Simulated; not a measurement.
CoP₃ (Im-3): measured values beside static-lattice DFT from the program (plane waves, PAW), each functional on its own relaxed cell.

Basis and source of the measured values:
- gap: temperature not stated; as given in Sangtae Kim, Miso Lee, Changho Hong et al., Scientific Data (2020), doi:10.1038/s41597-020-00723-8
- ΔH_f: room temperature; 298 K; as given in Amanda Wang, Ryan Kingsbury, Matthew McDermott et al., Scientific Reports (2021), doi:10.1038/s41598-021-94550-5

| quantity | measured | r²SCAN |
|---|---|---|
| gap (eV) | 0.43 | 0.00 |
| ΔH_f (eV/atom) | -0.53 | -0.51 |

Where the basis is not the static lattice, differences also hold thermal and zero-point effects, which the calculations leave out.

Standing as an ambient phase not checked: CoP3, Im-3 (Co on 8c, P on 24g). The cell was relaxed under the symmetry of its start. Rows with no word on spin ran without spin polarisation.

Potentials: the later of the program's two PAW sets.

The program is a plane-wave DFT code.

Formation energies count from the lowest solids of the elements computed at the same level, not from gases.
